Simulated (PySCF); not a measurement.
# CS2: core binding energies at several levels of theory, part 2 of 3

PySCF 2.14.0. Atoms count from 0.

### Step 8. Core-electron binding energies: TPSS, X2C

Job settings and geometry (Å):

```
{"job": {"kind": "xps", "xc": "TPSS"}, "charge": 0, "multiplicity": 1}
S     -1.441070     0.389731     0.004031
C      0.079784     0.061600    -0.006624
S      1.600507    -0.266789    -0.017275
```

Method: delta-SCF UKS TPSS, pcX-2 on the ionised atom, pcseg-1 elsewhere, spin-free X2C.

The log of the run:

```text
ground state, core basis on atom 0 (S), 92 functions
  cycle   1  E = -836.61964242  |g| = 1.94e-01
  cycle   2  E = -836.62052723  |g| = 1.48e-01
  cycle   3  E = -836.62260033  |g| = 1.09e-01
  cycle   4  E = -836.62469016  |g| = 5.98e-02
  cycle   5  E = -836.62559896  |g| = 2.78e-02
  cycle   6  E = -836.62589477  |g| = 2.93e-03
  cycle   7  E = -836.62589516  |g| = 4.16e-04
  E(ground) = -836.62597333 Eh
hole in S 1s of atom 0
  cycle   1  E = -744.40752421  |g| = 5.16e+00
  cycle   2  E = -743.31077678  |g| = 2.72e+00
  cycle   3  E = -738.98981637  |g| = 3.06e+00
  cycle   4  E = -745.19608995  |g| = 8.00e-01
  cycle   5  E = -744.51426757  |g| = 1.41e+00
  cycle   6  E = -745.60790670  |g| = 1.38e-01
  cycle   7  E = -745.61859818  |g| = 2.52e-02
  cycle   8  E = -745.61869072  |g| = 1.92e-02
  cycle   9  E = -745.61890581  |g| = 7.81e-03
  cycle  10  E = -745.61893723  |g| = 1.55e-03
  cycle  11  E = -745.61893911  |g| = 1.88e-04
  E(ion) = -745.61905766 Eh   <S^2> = 0.7517   hole on atom = 1.000   binding energy = 2476.424 eV
hole in S 2p of atom 0
  cycle   1  E = -829.95425778  |g| = 1.52e+00
  cycle   2  E = -828.64177026  |g| = 1.84e+00
  cycle   3  E = -829.58800331  |g| = 9.61e-01
  cycle   4  E = -830.32705613  |g| = 2.98e-01
  cycle   5  E = -830.37313684  |g| = 1.47e-01
  cycle   6  E = -830.38178205  |g| = 7.99e-02
  cycle   7  E = -830.38469422  |g| = 2.35e-02
  cycle   8  E = -830.38507416  |g| = 4.41e-03
  cycle   9  E = -830.38508590  |g| = 3.30e-04
  E(ion) = -830.38518764 Eh   <S^2> = 0.7515   hole on atom = 1.001   binding energy = 169.820 eV
  2p3/2 = 169.334 eV   2p1/2 = 170.561 eV
ground state, core basis on atom 1 (C), 81 functions
  cycle   1  E = -836.49284229  |g| = 4.30e-01
  cycle   2  E = -836.49185997  |g| = 6.65e-02
  cycle   3  E = -836.48303931  |g| = 1.95e-01
  cycle   4  E = -836.49300886  |g| = 4.12e-03
  cycle   5  E = -836.49301099  |g| = 2.14e-03
  cycle   6  E = -836.49301509  |g| = 8.23e-04
  cycle   7  E = -836.49301140  |g| = 1.68e-05
  E(ground) = -836.49309486 Eh
hole in C 1s of atom 1
  cycle   1  E = -825.13227939  |g| = 1.53e+00
  cycle   2  E = -823.30188246  |g| = 2.47e+00
  cycle   3  E = -825.54230450  |g| = 6.12e-01
  cycle   4  E = -825.65576846  |g| = 3.65e-01
  cycle   5  E = -825.71957763  |g| = 3.03e-02
  cycle   6  E = -825.71098927  |g| = 1.11e-01
  cycle   7  E = -825.72019119  |g| = 4.92e-03
  cycle   8  E = -825.72020931  |g| = 1.18e-03
  cycle   9  E = -825.72021101  |g| = 7.44e-04
  cycle  10  E = -825.72021244  |g| = 1.22e-04
  E(ion) = -825.72034598 Eh   <S^2> = 0.7791   hole on atom = 1.000   binding energy = 293.141 eV
```

Run time: 2.4 s. Hardware: 1 thread of Intel Xeon 6975P-C, shared host; peak memory 0.32 GiB.

Binding energies by hole, beside the orbital energy of the ground state; the difference holds orbital relaxation and, for a density functional, its self-interaction error:

| hole | stands for | environment | ΔSCF (eV; 2p as the shell's mean) | −ε (eV) | ⟨S²⟩ | measured (eV) |
| --- | --- | --- | --- | --- | --- | --- |
| S1s on S0 | S0, S2 | thione sulfur | 2476.42 | 2412.2 | 0.752 | 2478.10 |
| S2p on S0 | S0, S2 | thione sulfur | 169.74 | 156.3 | 0.752 | – |
| C1s on C1 | C1 | central carbon of a heterocumulene | 293.14 | 275.1 | 0.779 | 293.10 |

Measured: gas; Zheng, Zhang, Jin, Southworth, Cheng, Phys. Chem. Chem. Phys. 2022, 24, 13587; gas; Theoretical prediction of core-level binding energies: analysis of unexpected errors, J. Phys. Chem. A 2024 (PMC10860126).

Each hole run stands for the others of its class of like atoms.

With the spin-orbit splitting: S0 2p3/2 169.33, 2p1/2 170.56 eV. The table gives each 2p level as the mean over the whole 2p shell (two parts 2p3/2, one part 2p1/2), which differs a little from the single hole in the log.

### Step 9. Core holes by ΔSCF: HF, X2C

Job settings and geometry (Å):

```
{"job": {"kind": "xps", "xc": "HF"}, "charge": 0, "multiplicity": 1}
S     -1.441070     0.389731     0.004031
C      0.079784     0.061600    -0.006624
S      1.600507    -0.266789    -0.017275
```

Level: delta-SCF UKS HF, pcX-2 on the ionised atom, pcseg-1 elsewhere, spin-free X2C.

The log of the run:

```text
ground state, core basis on atom 0 (S), 92 functions
  cycle   1  E = -834.88339065  |g| = 5.23e-01
  cycle   2  E = -834.90458413  |g| = 4.98e-01
  cycle   3  E = -834.96542928  |g| = 3.35e-02
  cycle   4  E = -834.96599516  |g| = 9.15e-03
  cycle   5  E = -834.96602161  |g| = 2.20e-03
  cycle   6  E = -834.96602347  |g| = 5.74e-04
  cycle   7  E = -834.96602368  |g| = 2.06e-04
  E(ground) = -834.96602368 Eh
hole in S 1s of atom 0
  cycle   1  E = -742.68299218  |g| = 5.05e+00
  cycle   2  E = -743.63337106  |g| = 1.20e+00
  cycle   3  E = -743.82726286  |g| = 2.69e-01
  cycle   4  E = -743.86154144  |g| = 1.11e-01
  cycle   5  E = -743.86886697  |g| = 2.89e-02
  cycle   6  E = -743.86928177  |g| = 6.09e-03
  cycle   7  E = -743.86935097  |g| = 2.41e-03
  cycle   8  E = -743.86936747  |g| = 1.54e-03
  cycle   9  E = -743.86937721  |g| = 1.51e-03
  cycle  10  E = -743.86937910  |g| = 1.52e-03
  cycle  11  E = -743.86934116  |g| = 1.28e-03
  cycle  12  E = -743.86928723  |g| = 7.20e-04
  cycle  13  E = -743.86927297  |g| = 1.59e-04
  E(ion) = -743.86927297 Eh   <S^2> = 0.7589   hole on atom = 1.000   binding energy = 2478.869 eV
hole in S 2p of atom 0
  cycle   1  E = -828.28841414  |g| = 1.49e+00
  cycle   2  E = -828.58385049  |g| = 6.38e-01
  cycle   3  E = -828.70495941  |g| = 1.40e-01
  cycle   4  E = -828.71595357  |g| = 5.56e-02
  cycle   5  E = -828.71780320  |g| = 1.58e-02
  cycle   6  E = -828.71796504  |g| = 5.03e-03
  cycle   7  E = -828.71801350  |g| = 1.72e-03
  cycle   8  E = -828.71801995  |g| = 9.11e-04
  cycle   9  E = -828.71802292  |g| = 7.35e-04
  cycle  10  E = -828.71802556  |g| = 7.31e-04
  cycle  11  E = -828.71802445  |g| = 7.19e-04
  cycle  12  E = -828.71800887  |g| = 4.67e-04
  E(ion) = -828.71800887 Eh   <S^2> = 0.7580   hole on atom = 1.001   binding energy = 170.017 eV
  2p3/2 = 169.589 eV   2p1/2 = 170.773 eV
ground state, core basis on atom 1 (C), 81 functions
  cycle   1  E = -834.83453312  |g| = 3.33e-02
  cycle   2  E = -834.83470271  |g| = 1.29e-02
  cycle   3  E = -834.83473629  |g| = 7.08e-03
  cycle   4  E = -834.83475012  |g| = 5.97e-04
  cycle   5  E = -834.83475031  |g| = 2.97e-04
  E(ground) = -834.83475031 Eh
hole in C 1s of atom 1
  cycle   1  E = -823.42238505  |g| = 1.49e+00
  cycle   2  E = -823.38680561  |g| = 1.28e+00
  cycle   3  E = -823.98179129  |g| = 2.12e-01
  cycle   4  E = -824.00257519  |g| = 3.96e-02
  cycle   5  E = -824.00437726  |g| = 2.29e-02
  cycle   6  E = -824.00676176  |g| = 1.71e-02
  cycle   7  E = -824.00937772  |g| = 9.67e-03
  cycle   8  E = -824.00974854  |g| = 6.91e-03
  cycle   9  E = -824.00986214  |g| = 1.93e-03
  cycle  10  E = -824.00987499  |g| = 3.59e-04
  E(ion) = -824.00987499 Eh   <S^2> = 1.0188   hole on atom = 1.000   binding energy = 294.560 eV
```

Run time: 2.1 s. Hardware: 1 thread of Intel Xeon 6975P-C, shared host; peak memory 0.32 GiB.

The holes in one table. −ε is the ground-state orbital energy:

| hole | stands for | environment | ΔSCF (eV; 2p as the shell's mean) | −ε (eV) | ⟨S²⟩ | measured (eV) |
| --- | --- | --- | --- | --- | --- | --- |
| S1s on S0 | S0, S2 | thione sulfur | 2478.87 | 2511.2 | 0.759 | 2478.10 |
| S2p on S0 | S0, S2 | thione sulfur | 169.98 | 181.7 | 0.758 | – |
| C1s on C1 | C1 | central carbon of a heterocumulene | 294.56 (doubtful) | 310.5 | 1.019 | 293.10 |

Measured: gas; Zheng, Zhang, Jin, Southworth, Cheng, Phys. Chem. Chem. Phys. 2022, 24, 13587; gas; Theoretical prediction of core-level binding energies: analysis of unexpected errors, J. Phys. Chem. A 2024 (PMC10860126).

Each hole run stands for the others of its class of like atoms.

Doubtful: the ion did not converge, its hole moved, or its ⟨S²⟩ is well above 0.75.

With the spin-orbit splitting: S0 2p3/2 169.59, 2p1/2 170.77 eV. The table gives each 2p level as the mean over the whole 2p shell (two parts 2p3/2, one part 2p1/2), which differs a little from the single hole in the log.

### Step 10. X-ray photoelectron lines: CAM-B3LYP, X2C

Job settings and geometry (Å):

```
{"job": {"kind": "xps", "xc": "CAM-B3LYP"}, "charge": 0, "multiplicity": 1}
S     -1.441070     0.389731     0.004031
C      0.079784     0.061600    -0.006624
S      1.600507    -0.266789    -0.017275
```

Level: delta-SCF UKS CAM-B3LYP, pcX-2 on the ionised atom, pcseg-1 elsewhere, spin-free X2C.

The log of the run:

```text
ground state, core basis on atom 0 (S), 92 functions
  cycle   1  E = -836.52460685  |g| = 3.75e-01
  cycle   2  E = -836.46229828  |g| = 6.53e-01
  cycle   3  E = -836.56408165  |g| = 2.09e-02
  cycle   4  E = -836.56420010  |g| = 5.67e-03
  cycle   5  E = -836.56420400  |g| = 4.47e-03
  cycle   6  E = -836.56420954  |g| = 6.44e-04
  cycle   7  E = -836.56421028  |g| = 1.37e-04
  E(ground) = -836.56417945 Eh
hole in S 1s of atom 0
  cycle   1  E = -744.35106626  |g| = 5.14e+00
  cycle   2  E = -744.69622688  |g| = 2.08e+00
  cycle   3  E = -744.87181500  |g| = 1.04e+00
  cycle   4  E = -745.46182353  |g| = 3.76e-01
  cycle   5  E = -745.54807056  |g| = 1.52e-01
  cycle   6  E = -745.55716123  |g| = 6.29e-02
  cycle   7  E = -745.55926601  |g| = 1.02e-02
  cycle   8  E = -745.55931538  |g| = 2.63e-03
  cycle   9  E = -745.55932139  |g| = 4.64e-04
  E(ion) = -745.55929839 Eh   <S^2> = 0.7520   hole on atom = 1.000   binding energy = 2476.369 eV
hole in S 2p of atom 0
  cycle   1  E = -829.87430449  |g| = 1.52e+00
  cycle   2  E = -829.75710656  |g| = 1.21e+00
  cycle   3  E = -830.16608035  |g| = 4.52e-01
  cycle   4  E = -830.29358370  |g| = 1.43e-01
  cycle   5  E = -830.30328689  |g| = 6.39e-02
  cycle   6  E = -830.30531071  |g| = 4.55e-03
  cycle   7  E = -830.30532330  |g| = 1.63e-03
  cycle   8  E = -830.30532453  |g| = 3.97e-04
  E(ion) = -830.30529751 Eh   <S^2> = 0.7518   hole on atom = 1.001   binding energy = 170.313 eV
  2p3/2 = 169.833 eV   2p1/2 = 171.055 eV
ground state, core basis on atom 1 (C), 81 functions
  cycle   1  E = -836.42847198  |g| = 4.65e-02
  cycle   2  E = -836.42842962  |g| = 2.35e-02
  cycle   3  E = -836.42844329  |g| = 2.22e-02
  cycle   4  E = -836.42856969  |g| = 6.17e-04
  cycle   5  E = -836.42857131  |g| = 2.08e-04
  E(ground) = -836.42843515 Eh
hole in C 1s of atom 1
  cycle   1  E = -825.04992740  |g| = 1.52e+00
  cycle   2  E = -824.19562857  |g| = 1.98e+00
  cycle   3  E = -825.57319097  |g| = 3.61e-01
  cycle   4  E = -825.62665812  |g| = 1.03e-01
  cycle   5  E = -825.63138265  |g| = 9.51e-03
  cycle   6  E = -825.63150918  |g| = 6.36e-03
  cycle   7  E = -825.63153762  |g| = 7.03e-03
  cycle   8  E = -825.63160785  |g| = 1.89e-03
  cycle   9  E = -825.63161590  |g| = 3.56e-04
  E(ion) = -825.63149244 Eh   <S^2> = 0.7807   hole on atom = 1.000   binding energy = 293.800 eV
```

It took 3.4 s on 1 thread of Intel Xeon 6975P-C, shared host; peak memory 0.35 GiB.

The holes in one table. −ε is the ground-state orbital energy:

| hole | stands for | environment | ΔSCF (eV; 2p as the shell's mean) | −ε (eV) | ⟨S²⟩ | measured (eV) |
| --- | --- | --- | --- | --- | --- | --- |
| S1s on S0 | S0, S2 | thione sulfur | 2476.37 | 2428.0 | 0.752 | 2478.10 |
| S2p on S0 | S0, S2 | thione sulfur | 170.24 | 163.3 | 0.752 | – |
| C1s on C1 | C1 | central carbon of a heterocumulene | 293.80 | 282.8 | 0.781 | 293.10 |

Measured: gas; Zheng, Zhang, Jin, Southworth, Cheng, Phys. Chem. Chem. Phys. 2022, 24, 13587; gas; Theoretical prediction of core-level binding energies: analysis of unexpected errors, J. Phys. Chem. A 2024 (PMC10860126).

Each hole run stands for the others of its class of like atoms.

With the spin-orbit splitting: S0 2p3/2 169.83, 2p1/2 171.06 eV. The table gives each 2p level as the mean over the whole 2p shell (two parts 2p3/2, one part 2p1/2), which differs a little from the single hole in the log.

### Step 11. Core holes by ΔSCF: SCAN, X2C

Job settings and geometry (Å):

```
{"job": {"kind": "xps", "basis": "pcX-1"}, "charge": 0, "multiplicity": 1}
S     -1.441070     0.389731     0.004031
C      0.079784     0.061600    -0.006624
S      1.600507    -0.266789    -0.017275
```

With the program's defaults for keys left out, this is: delta-SCF UKS SCAN, pcX-1 on the ionised atom, pcseg-1 elsewhere, spin-free X2C.

The log of the run:

```text
ground state, core basis on atom 0 (S), 72 functions
  cycle   1  E = -836.57301750  |g| = 1.32e-01
  cycle   2  E = -836.56387437  |g| = 2.00e-01
  cycle   3  E = -836.57090580  |g| = 1.30e-01
  cycle   4  E = -836.57688747  |g| = 3.56e-02
  cycle   5  E = -836.57712024  |g| = 2.18e-02
  cycle   6  E = -836.57726085  |g| = 2.42e-03
  cycle   7  E = -836.57726412  |g| = 1.03e-04
  E(ground) = -836.58995429 Eh
hole in S 1s of atom 0
  cycle   1  E = -744.29949906  |g| = 5.08e+00
  cycle   2  E = -743.75788655  |g| = 2.40e+00
  cycle   3  E = -741.64204550  |g| = 2.31e+00
  cycle   4  E = -745.26172894  |g| = 6.51e-01
  cycle   5  E = -744.91664642  |g| = 1.06e+00
  cycle   6  E = -745.51241404  |g| = 6.10e-02
  cycle   7  E = -745.51438335  |g| = 1.80e-02
  cycle   8  E = -745.51456557  |g| = 3.68e-03
  cycle   9  E = -745.51457410  |g| = 1.27e-03
  cycle  10  E = -745.51457614  |g| = 4.11e-04
  E(ion) = -745.52188027 Eh   <S^2> = 0.7517   hole on atom = 1.000   binding energy = 2478.089 eV
hole in S 2p of atom 0
  cycle   1  E = -829.85030874  |g| = 1.51e+00
  cycle   2  E = -828.95025817  |g| = 1.62e+00
  cycle   3  E = -829.56843538  |g| = 9.29e-01
  cycle   4  E = -830.26519138  |g| = 1.96e-01
  cycle   5  E = -830.28008511  |g| = 1.22e-01
  cycle   6  E = -830.28722756  |g| = 4.75e-02
  cycle   7  E = -830.28847023  |g| = 1.01e-02
  cycle   8  E = -830.28854058  |g| = 2.34e-03
  cycle   9  E = -830.28854572  |g| = 5.74e-04
  cycle  10  E = -830.28854629  |g| = 2.96e-04
  E(ion) = -830.30981495 Eh   <S^2> = 0.7532   hole on atom = 1.001   binding energy = 170.891 eV
  2p3/2 = 170.361 eV   2p1/2 = 171.587 eV
ground state, core basis on atom 1 (C), 60 functions
  cycle   1  E = -836.42960048  |g| = 6.68e-02
  cycle   2  E = -836.41922765  |g| = 1.95e-01
  cycle   3  E = -836.43043712  |g| = 2.92e-02
  cycle   4  E = -836.43067611  |g| = 1.60e-02
  cycle   5  E = -836.43076122  |g| = 2.04e-03
  cycle   6  E = -836.43076151  |g| = 2.27e-04
  E(ground) = -836.45882614 Eh
hole in C 1s of atom 1
  cycle   1  E = -825.05840266  |g| = 1.51e+00
  cycle   2  E = -823.52581983  |g| = 2.27e+00
  cycle   3  E = -825.44595456  |g| = 6.47e-01
  cycle   4  E = -825.60008758  |g| = 3.10e-01
  cycle   5  E = -825.64601169  |g| = 2.49e-02
  cycle   6  E = -825.64245979  |g| = 7.41e-02
  cycle   7  E = -825.64636075  |g| = 9.27e-03
  cycle   8  E = -825.64644374  |g| = 2.00e-03
  cycle   9  E = -825.64645599  |g| = 9.52e-04
  cycle  10  E = -825.64645602  |g| = 2.37e-04
  E(ion) = -825.67691530 Eh   <S^2> = 0.8001   hole on atom = 1.000   binding energy = 293.391 eV
```

Run time: 1.5 s. Hardware: 1 thread of Intel Xeon 6975P-C, shared host; peak memory 0.35 GiB.

Binding energies by hole, beside the orbital energy of the ground state; the difference holds orbital relaxation and, for a density functional, its self-interaction error:

| hole | stands for | environment | ΔSCF (eV; 2p as the shell's mean) | −ε (eV) | ⟨S²⟩ | measured (eV) |
| --- | --- | --- | --- | --- | --- | --- |
| S1s on S0 | S0, S2 | thione sulfur | 2478.09 | 2416.0 | 0.752 | 2478.10 |
| S2p on S0 | S0, S2 | thione sulfur | 170.77 | 159.2 | 0.753 | – |
| C1s on C1 | C1 | central carbon of a heterocumulene | 293.39 | 277.1 | 0.800 | 293.10 |

Measured: gas; Zheng, Zhang, Jin, Southworth, Cheng, Phys. Chem. Chem. Phys. 2022, 24, 13587; gas; Theoretical prediction of core-level binding energies: analysis of unexpected errors, J. Phys. Chem. A 2024 (PMC10860126).

Each hole run stands for the others of its class of like atoms.

With the spin-orbit splitting: S0 2p3/2 170.36, 2p1/2 171.59 eV. The table gives each 2p level as the mean over the whole 2p shell (two parts 2p3/2, one part 2p1/2), which differs a little from the single hole in the log.

### Step 12. Core holes by ΔSCF: SCAN, X2C

Job settings and geometry (Å):

```
{"job": {"kind": "xps", "basis": "cc-pCVTZ"}, "charge": 0, "multiplicity": 1}
S     -1.441070     0.389731     0.004031
C      0.079784     0.061600    -0.006624
S      1.600507    -0.266789    -0.017275
```

With the program's defaults for keys left out, this is: delta-SCF UKS SCAN, cc-pCVTZ on the ionised atom, pcseg-1 elsewhere, spin-free X2C.

The log of the run:

```text
ground state, core basis on atom 0 (S), 91 functions
  cycle   1  E = -836.48976346  |g| = 1.36e-01
  cycle   2  E = -836.48329425  |g| = 1.82e-01
  cycle   3  E = -836.48652204  |g| = 1.49e-01
  cycle   4  E = -836.49490284  |g| = 1.30e-02
  cycle   5  E = -836.49489388  |g| = 1.26e-02
  cycle   6  E = -836.49493655  |g| = 2.75e-03
  cycle   7  E = -836.49493451  |g| = 2.75e-04
  E(ground) = -836.50876821 Eh
hole in S 1s of atom 0
  cycle   1  E = -744.26257670  |g| = 4.81e+00
  cycle   2  E = -743.34802762  |g| = 2.54e+00
  cycle   3  E = -740.39709681  |g| = 2.64e+00
  cycle   4  E = -745.12089822  |g| = 7.41e-01
  cycle   5  E = -744.73534518  |g| = 1.17e+00
  cycle   6  E = -745.46798936  |g| = 8.71e-02
  cycle   7  E = -745.47232356  |g| = 1.48e-02
  cycle   8  E = -745.47238873  |g| = 1.07e-02
  cycle   9  E = -745.47246681  |g| = 2.02e-03
  cycle  10  E = -745.47246822  |g| = 5.24e-04
  cycle  11  E = -745.47247100  |g| = 2.62e-04
  E(ion) = -745.48096751 Eh   <S^2> = 0.7518   hole on atom = 1.000   binding energy = 2476.993 eV
hole in S 2p of atom 0
  cycle   1  E = -829.77055388  |g| = 1.54e+00
  cycle   2  E = -828.59131211  |g| = 1.75e+00
  cycle   3  E = -829.40622747  |g| = 9.74e-01
  cycle   4  E = -830.16897706  |g| = 2.57e-01
  cycle   5  E = -830.20680164  |g| = 1.07e-01
  cycle   6  E = -830.20937286  |g| = 8.16e-02
  cycle   7  E = -830.21273062  |g| = 1.59e-02
  cycle   8  E = -830.21287712  |g| = 3.62e-03
  cycle   9  E = -830.21288645  |g| = 7.21e-04
  cycle  10  E = -830.21288702  |g| = 3.72e-04
  E(ion) = -830.23602181 Eh   <S^2> = 0.7535   hole on atom = 1.001   binding energy = 170.690 eV
  2p3/2 = 170.192 eV   2p1/2 = 171.404 eV
ground state, core basis on atom 1 (C), 79 functions
  cycle   1  E = -836.45597872  |g| = 5.14e-02
  cycle   2  E = -836.44906151  |g| = 1.53e-01
  cycle   3  E = -836.45655582  |g| = 2.14e-02
  cycle   4  E = -836.45667064  |g| = 1.29e-02
  cycle   5  E = -836.45671688  |g| = 1.71e-03
  cycle   6  E = -836.45672040  |g| = 2.85e-04
  E(ground) = -836.48506183 Eh
hole in C 1s of atom 1
  cycle   1  E = -825.08037899  |g| = 1.51e+00
  cycle   2  E = -823.47307117  |g| = 2.31e+00
  cycle   3  E = -825.45876100  |g| = 6.63e-01
  cycle   4  E = -825.61951128  |g| = 3.22e-01
  cycle   5  E = -825.66514604  |g| = 7.79e-02
  cycle   6  E = -825.65966281  |g| = 1.16e-01
  cycle   7  E = -825.66935734  |g| = 7.86e-03
  cycle   8  E = -825.66942516  |g| = 2.41e-03
  cycle   9  E = -825.66943583  |g| = 1.16e-03
  cycle  10  E = -825.66943904  |g| = 3.81e-04
  E(ion) = -825.69990860 Eh   <S^2> = 0.8030   hole on atom = 1.000   binding energy = 293.479 eV
```

Wall time 2.6 s (1 thread of Intel Xeon 6975P-C, shared host); peak memory 0.35 GiB.

The holes in one table. −ε is the ground-state orbital energy:

| hole | stands for | environment | ΔSCF (eV; 2p as the shell's mean) | −ε (eV) | ⟨S²⟩ | measured (eV) |
| --- | --- | --- | --- | --- | --- | --- |
| S1s on S0 | S0, S2 | thione sulfur | 2476.99 | 2414.8 | 0.752 | 2478.10 |
| S2p on S0 | S0, S2 | thione sulfur | 170.60 | 159.1 | 0.753 | – |
| C1s on C1 | C1 | central carbon of a heterocumulene | 293.48 | 277.2 | 0.803 | 293.10 |

Measured: gas; Zheng, Zhang, Jin, Southworth, Cheng, Phys. Chem. Chem. Phys. 2022, 24, 13587; gas; Theoretical prediction of core-level binding energies: analysis of unexpected errors, J. Phys. Chem. A 2024 (PMC10860126).

Each hole run stands for the others of its class of like atoms.

With the spin-orbit splitting: S0 2p3/2 170.19, 2p1/2 171.40 eV. The table gives each 2p level as the mean over the whole 2p shell (two parts 2p3/2, one part 2p1/2), which differs a little from the single hole in the log.

(Part 2 of 3 ends here.)
